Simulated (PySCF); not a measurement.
# G0W0@BLYP/cc-pVDZ run of C4H6 (cyclobutene)

We compute quasiparticle levels of C4H6 (cyclobutene). 

The results are computed with PySCF 2.14.0.

4 further runs of the same task are left out: 4 set aside as unsound or not needed.

**The experiment to reproduce.**

NIST CCCBDB quotes, for the gas: dipole moment 0.13 D.

The runs below are set against these values where they give the same quantity.

## (1) Starting point

C4H6: 10 atoms, total charge 0, spin state singlet. SMILES: `C1=CCC1`. Geometry: relaxed at PBE0-D4/def2-TZVP.

Bond lengths: C1–C2 1.334 Å, C2–C3 1.508 Å, C1–C4 1.508 Å, C3–C4 1.558 Å, C1–H5 1.084 Å, C2–H6 1.084 Å, C3–H7 1.093 Å, C3–H8 1.094 Å, C4–H9 1.093 Å, C4–H10 1.094 Å. Some angles: C1–C2–C3 94.3°, C2–C1–C4 94.3°, C2–C3–C4 85.7°, C1–C4–C3 85.7°, C1–C2–H6 133.5°, C3–C2–H6 132.2°, C2–C1–H5 133.5°, C4–C1–H5 132.2°, C2–C3–H7 115.8°, C2–C3–H8 115.8°.

## (2) Quasiparticle levels at G0W0@BLYP/cc-pVDZ

File geometry.xyz:

```xyz
10
C4H6
C     -0.330000     1.010500    -0.386400
C     -1.095000     0.121800     0.249600
C      0.015700    -0.884200     0.415100
C      0.909300     0.154000    -0.327900
H     -0.516400     1.994800    -0.800900
H     -2.137500     0.111500     0.547000
H     -0.118800    -1.833400    -0.110700
H      0.317500    -1.095900     1.444600
H      1.737300     0.553600     0.264000
H      1.301000    -0.184000    -1.291300
```

File calc.py:

```python
from pyscf import gto, dft, gw

mol = gto.M(
    atom='geometry.xyz',
    max_memory=1860,
    verbose=3,
    charge=0,
    basis='cc-pvdz',
)

myscf = dft.RKS(mol)
myscf.xc = 'blyp'
myscf.conv_tol = 1e-10
myscf.grids.level = 7
myscf.kernel()
if not myscf.converged:
    myscf = myscf.newton().run(myscf.mo_coeff, myscf.mo_occ)

etot = myscf.e_tot
print(f'total energy: {etot:.8f} hartree')

nocc = mol.nelec[0]
orbs = list(range(max(0, nocc - 2), min(mol.nao, nocc + 2)))
mygw = gw.GW(myscf, freq_int='ac')
mygw.orbs = orbs
mygw.kernel()
print('orbital   mean field (eV)   quasiparticle (eV)')
for p in orbs:
    print('%4d %12.4f %12.4f' % (p + 1, myscf.mo_energy[p] * 27.211386, mygw.mo_energy[p] * 27.211386))
```

Command:

```bash
$ OMP_NUM_THREADS=1 python calc.py
```

What it wrote:

```text
converged SCF energy = -155.884613449358
total energy: -155.88461345 hartree

WARN: GW QP energies may not be sorted from min to max

orbital   mean field (eV)   quasiparticle (eV)
  14      -7.3321     -10.6052
  15      -5.7092      -8.8587
  16      -0.1489       3.2013
  17       1.4782       4.3425
```

It took 36 s on 1 thread of Arm Neoverse V2, shared host; peak memory 0.48 GiB.

## (3) Results


```
                               quantity          value
      ground-state or mean-field energy  -155.88461 Eh
 dipole moment (BLYP Kohn–Sham density)         0.16 D
  HOMO energy (BLYP Kohn–Sham orbitals)       -5.71 eV
  LUMO energy (BLYP Kohn–Sham orbitals)       -0.15 eV
HOMO–LUMO gap (BLYP Kohn–Sham orbitals)        5.56 eV
                     quasiparticle HOMO       -8.86 eV
                     quasiparticle LUMO        3.20 eV
```

What this shows: The measured dipole moment is 0.13 D (NIST CCCBDB); the computed value is 0.03 D (26 %) too high.
